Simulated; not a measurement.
Problem. Al (fcc (Cu type), space group No. 225) is relaxed with plane-wave PAW PBE. What lattice parameters of the conventional cell result?

Solution. a = 4.040 Å.

Measured, for comparison: a (Å) 4.018 [static lattice; 0 K; as given in Daniel Mejia-Rodriguez, S. B. Trickey, Physical review. B. (2018), arXiv:1807.09216] against 4.040. The calculation is for a static lattice.

Space group Fm-3m (fcc (Cu type)). The PBE relaxation kept the symmetry of its start.

Potentials: the later of the program's two PAW sets.
